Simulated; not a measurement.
# CO (singlet): correlated methods under varied settings

Aim: run CO (singlet) at one geometry under a spread of methods and options, and see what each costs and gives.

Computed with an electronic-structure code, Gaussian basis. Level: the settings change from run to run.

## Step 1: The geometry

The geometry is a PBE0/def2-TZVP stationary point (not a proven minimum).

2 atoms, charge 0, spin multiplicity 1.

Atoms are counted from 1 here; the program's logs count them from 0.

Bond lengths: O1–C2 1.123 Å.

## Step 2: CISD/cc-pVTZ

Contents of in.yaml:

```yaml
crystal:
  periodic: [false, false, false]
  atoms:
    - {symbol: O, position_ang: [0.000000, 0.000000, 0.000000]}
    - {symbol: C, position_ang: [0.000000, 0.000000, 1.123387]}
basis:
  gaussian: {orbitals: cc-pVTZ}
correlation: {active_space: {ras: {orbitals: [5, 0, 53], electrons: 10, max_holes: 2, max_particles: 2}, fixed_orbitals: true}}
scf: {lower_state_search: full}
output: {forces: true}
```

Started as:

```
> dft run in.yaml --threads 1 --pin off --events-out ev --progress --plain --max-ram 2176MiB
```

Output:

```text
Functional definition: HF
  name "HF"
  cite "Fock, Z. Phys. 61, 126 (1930) doi:10.1007/BF01340294"
  parent pbe
  exchange = exact_x
  correlation = 0
368 factors; integrals over basis functions are off by at most 9.4e-4 eV
mean field evaluation 1: about -3067.7613 eV, gradient 2.6e1 eV
mean field evaluation 2: about -3067.7632 eV, gradient 2.6e1 eV
mean field evaluation 4: about -3068.9149 eV, gradient 1.7e0 eV
mean field evaluation 8: about -3068.9240 eV, gradient 5.7e-5 eV
mean field -3068.92398914 eV, -112.7808764097 hartree, gradient 1.4e-6 eV, S^2 0.000000; 0 other end points of the search recorded, 0 dependent functions left out
reference -3068.92398914 eV, -112.7808764097 hartree; 7, 7 occupied and 53, 53 virtual orbitals, 368 factors
state -3078.01947492 eV, -113.1151293468 hartree
the calculation of the forces begins
Total energy: -3078.01947492 eV, -113.1151293468 hartree
Atom 0 at     0.000000     0.000000     0.000000 Å, force    -0.000000    -0.000000     0.103978 eV/Å
Atom 1 at     0.000000     0.000000     1.123387 Å, force     0.000000     0.000000    -0.103978 eV/Å
Dipole moment:    -0.000000     0.000000    -0.015375 e Å
```

Wall time 4.3 s (1 thread of Intel Xeon Platinum 8375C at 2.90GHz, shared host); peak memory 0.4 GiB.

From the report: 25,836 determinants.

## Step 3: MRCISD+Q(10,7)/cc-pVDZ

Contents of in.yaml:

```yaml
crystal:
  periodic: [false, false, false]
  atoms:
    - {symbol: O, position_ang: [0.000000, 0.000000, 0.000000]}
    - {symbol: C, position_ang: [0.000000, 0.000000, 1.123387]}
basis:
  gaussian: {orbitals: cc-pVDZ, fitting: {mean_field: def2-universal-jkfit}}
correlation: {method: fic_mrcisd_q, electrons: outside_noble_gas, active_space: {window: {electrons: 10, orbitals: 7}, states: [{multiplicity: 1, weights: [0.5, 0.5, 1]}], root: 1}}
```

The command is unchanged.

Output:

```text
Functional definition: HF
  name "HF"
  cite "Fock, Z. Phys. 61, 126 (1930) doi:10.1007/BF01340294"
  parent pbe
  exchange = exact_x
  correlation = 0
152 factors; integrals over basis functions are off by at most 8.9e-2 eV
mean field evaluation 1: about -3066.9966 eV, gradient 2.4e1 eV
mean field evaluation 2: about -3067.4369 eV, gradient 2.0e1 eV
mean field evaluation 4: about -3068.0724 eV, gradient 1.6e-1 eV
mean field evaluation 8: about -3068.0725 eV, gradient 2.2e-6 eV
mean field -3068.07250043 eV, -112.7495847767 hartree, gradient 2.2e-6 eV, S^2 0.000000; 0 other end points of the search recorded, 0 dependent functions left out
reference -3068.07250043 eV, -112.7495847767 hartree; 7, 7 occupied and 21, 21 virtual orbitals, 152 factors
state -3069.91735254 eV, -112.8173818410 hartree
state -3060.85379534 eV, -112.4843022576 hartree
state -3060.85379534 eV, -112.4843022576 hartree
contracted CI cycle   1: correlation 0.00000000 eV, 0.0000000000 hartree, residual 2.66e1 eV
contracted CI cycle   2: correlation -5.81114437 eV, -0.2135556168 hartree, residual 4.79e0 eV
contracted CI cycle   3: correlation -6.02642245 eV, -0.2214669401 hartree, residual 1.04e0 eV
contracted CI cycle   4: correlation -6.03784296 eV, -0.2218866361 hartree, residual 2.44e-1 eV
contracted CI cycle   5: correlation -6.03843828 eV, -0.2219085139 hartree, residual 4.96e-2 eV
contracted CI cycle   6: correlation -6.03846280 eV, -0.2219094148 hartree, residual 1.01e-2 eV
contracted CI cycle   7: correlation -6.03846383 eV, -0.2219094528 hartree, residual 2.15e-3 eV
contracted CI cycle   8: correlation -6.03846388 eV, -0.2219094546 hartree, residual 4.46e-4 eV
state -3069.91735254 eV, -112.8173818410 hartree; corrected -3076.33066194 eV, -113.0530666143 hartree
contracted CI cycle   1: correlation 0.00000000 eV, 0.0000000000 hartree, residual 2.63e1 eV
contracted CI cycle   2: correlation -5.95668548 eV, -0.2189041539 hartree, residual 4.77e0 eV
contracted CI cycle   3: correlation -6.18305451 eV, -0.2272230623 hartree, residual 1.11e0 eV
contracted CI cycle   4: correlation -6.19722668 eV, -0.2277438797 hartree, residual 2.77e-1 eV
contracted CI cycle   5: correlation -6.19809612 eV, -0.2277758311 hartree, residual 6.15e-2 eV
contracted CI cycle   6: correlation -6.19814061 eV, -0.2277774660 hartree, residual 1.43e-2 eV
contracted CI cycle   7: correlation -6.19814309 eV, -0.2277775572 hartree, residual 3.55e-3 eV
contracted CI cycle   8: correlation -6.19814324 eV, -0.2277775627 hartree, residual 9.26e-4 eV
contracted CI cycle   1: correlation 0.00000000 eV, 0.0000000000 hartree, residual 2.63e1 eV
contracted CI cycle   2: correlation -5.95668548 eV, -0.2189041539 hartree, residual 4.77e0 eV
contracted CI cycle   3: correlation -6.18305451 eV, -0.2272230623 hartree, residual 1.11e0 eV
contracted CI cycle   4: correlation -6.19722668 eV, -0.2277438797 hartree, residual 2.77e-1 eV
contracted CI cycle   5: correlation -6.19809612 eV, -0.2277758311 hartree, residual 6.15e-2 eV
contracted CI cycle   6: correlation -6.19814061 eV, -0.2277774660 hartree, residual 1.43e-2 eV
contracted CI cycle   7: correlation -6.19814309 eV, -0.2277775572 hartree, residual 3.55e-3 eV
contracted CI cycle   8: correlation -6.19814324 eV, -0.2277775627 hartree, residual 9.26e-4 eV
state -3060.85379534 eV, -112.4843022576 hartree; corrected -3067.49071986 eV, -112.7282047350 hartree
state -3060.85379534 eV, -112.4843022576 hartree; corrected -3067.49071986 eV, -112.7282047350 hartree
an earlier search ended where averaged states of different weights were degenerate, so these states were given the mean of their weights and the orbitals were optimised with it
Total energy: -3067.49071986 eV, -112.7282047350 hartree
```

Run time: 2 s. Hardware: 1 thread of Intel Xeon Platinum 8375C at 2.90GHz, shared host.

From the report: 113 determinants; active occupations (of the averaged states) 2.00, 1.97, 1.95, 1.95, 1.27, 0.43, 0.43.

## Step 4: MP2 on RHF/cc-pVTZ

Contents of in.yaml:

```yaml
crystal:
  periodic: [false, false, false]
  atoms:
    - {symbol: O, position_ang: [0.000000, 0.000000, 0.000000]}
    - {symbol: C, position_ang: [0.000000, 0.000000, 1.123387]}
basis:
  gaussian: {orbitals: cc-pVTZ}
magnetization: {spin_polarized: false}
correlation: {method: mp2, electrons: outside_noble_gas}
accuracy: high
scf: {lower_state_search: off}
output: {forces: true}
```

Same command.

Output:

```text
Functional definition: HF
  name "HF"
  cite "Fock, Z. Phys. 61, 126 (1930) doi:10.1007/BF01340294"
  parent pbe
  exchange = exact_x
  correlation = 0
these checks for a lower state are left out or cut short: starts, cluster_reference, orbital_swaps, neighbouring_geometries, increment
859 factors; integrals over basis functions are off by at most 3.3e-9 eV
mean field evaluation 1: about -3067.7619 eV, gradient 2.6e1 eV
mean field evaluation 2: about -3067.7634 eV, gradient 2.6e1 eV
mean field evaluation 4: about -3068.9148 eV, gradient 1.7e0 eV
mean field evaluation 8: about -3068.9240 eV, gradient 5.8e-5 eV
mean field -3068.92399780 eV, -112.7808767276 hartree, gradient 9.8e-9 eV, S^2 0.000000; 0 other end points of the search recorded, 0 dependent functions left out
2 core orbitals not correlated: weight in the atoms' cores, before any rotation towards them, 1.000 or more for the frozen orbitals, at most 0.000 for the correlated occupied ones
reference -3068.92399780 eV, -112.7808767276 hartree; 5, 5 occupied and 53, 53 virtual orbitals, 859 factors
second order -9.64051216 eV of doubles, -0.00000000 eV of singles
the calculation of the forces begins
mean field evaluation 16: about -3068.9240 eV, gradient 9.8e-9 eV
Total energy: -3078.56450996 eV, -113.1351590149 hartree
Atom 0 at     0.000000     0.000000     0.000000 Å, force    -0.000000    -0.000000    -1.808486 eV/Å
Atom 1 at     0.000000     0.000000     1.123387 Å, force     0.000000     0.000000     1.808486 eV/Å
Dipole moment:    -0.000000     0.000000    -0.068445 e Å
Checks for a lower state left out: starts, cluster_reference, orbital_swaps, neighbouring_geometries, increment
```

It took 0.87 s on 1 thread of Intel Xeon Platinum 8375C at 2.90GHz, shared host.

## Step 5: MP2 on RHF/aug-cc-pVDZ

Contents of in.yaml:

```yaml
crystal:
  periodic: [false, false, false]
  atoms:
    - {symbol: O, position_ang: [0.000000, 0.000000, 0.000000]}
    - {symbol: C, position_ang: [0.000000, 0.000000, 1.123387]}
basis:
  gaussian: {orbitals: aug-cc-pVDZ}
magnetization: {spin_polarized: false}
correlation: {method: mp2, electrons: valence}
output: {forces: true}
```

Same command.

Output:

```text
Functional definition: HF
  name "HF"
  cite "Fock, Z. Phys. 61, 126 (1930) doi:10.1007/BF01340294"
  parent pbe
  exchange = exact_x
  correlation = 0
459 factors; integrals over basis functions are off by at most 8.9e-4 eV
mean field evaluation 1: about -3066.9659 eV, gradient 2.6e1 eV
mean field evaluation 2: about -3066.9680 eV, gradient 2.6e1 eV
mean field evaluation 4: about -3068.2117 eV, gradient 1.8e0 eV
mean field evaluation 8: about -3068.2217 eV, gradient 5.9e-5 eV
mean field -3068.22170153 eV, -112.7550678159 hartree, gradient 2.1e-6 eV, S^2 0.000000; 0 other end points of the search recorded, 0 dependent functions left out
2 core orbitals not correlated: weight in the atoms' cores, before any rotation towards them, 1.000 or more for the frozen orbitals, at most 0.000 for the correlated occupied ones
reference -3068.22170153 eV, -112.7550678159 hartree; 5, 5 occupied and 39, 39 virtual orbitals, 459 factors
second order -8.11924186 eV of doubles, -0.00000000 eV of singles
the calculation of the forces begins
Total energy: -3076.34094339 eV, -113.0534444509 hartree
Atom 0 at     0.000000     0.000000     0.000000 Å, force    -0.000000    -0.000000    -3.196066 eV/Å
Atom 1 at     0.000000     0.000000     1.123387 Å, force     0.000000     0.000000     3.196066 eV/Å
Dipole moment:    -0.000000     0.000000    -0.064177 e Å
```

It took 0.3 s on 1 thread of Intel Xeon Platinum 8375C at 2.90GHz, shared host.

## Step 6: CISD/pcseg-2

Contents of in.yaml:

```yaml
crystal:
  periodic: [false, false, false]
  atoms:
    - {symbol: O, position_ang: [0.000000, 0.000000, 0.000000]}
    - {symbol: C, position_ang: [0.000000, 0.000000, 1.123387]}
basis:
  gaussian: {orbitals: pcseg-2}
correlation: {active_space: {ras: {orbitals: [5, 0, 53], electrons: 10, max_holes: 2, max_particles: 2}, fixed_orbitals: true}}
```

The command is unchanged.

Output:

```text
Functional definition: HF
  name "HF"
  cite "Fock, Z. Phys. 61, 126 (1930) doi:10.1007/BF01340294"
  parent pbe
  exchange = exact_x
  correlation = 0
367 factors; integrals over basis functions are off by at most 1.2e-3 eV
mean field evaluation 1: about -3067.6395 eV, gradient 2.6e1 eV
mean field evaluation 2: about -3067.6434 eV, gradient 2.6e1 eV
mean field evaluation 4: about -3068.8615 eV, gradient 1.8e0 eV
mean field evaluation 8: about -3068.8719 eV, gradient 6.8e-5 eV
mean field -3068.87185889 eV, -112.7789606580 hartree, gradient 2.1e-6 eV, S^2 0.000000; 0 other end points of the search recorded, 0 dependent functions left out
reference -3068.87185889 eV, -112.7789606580 hartree; 7, 7 occupied and 53, 53 virtual orbitals, 367 factors
state -3077.79859223 eV, -113.1070120576 hartree
Total energy: -3077.79859223 eV, -113.1070120576 hartree
```

Run time: 1.4 s. Hardware: 1 thread of Intel Xeon Platinum 8375C at 2.90GHz, shared host.

From the report: 25,836 determinants.

(Continued in part 2 of 2.)
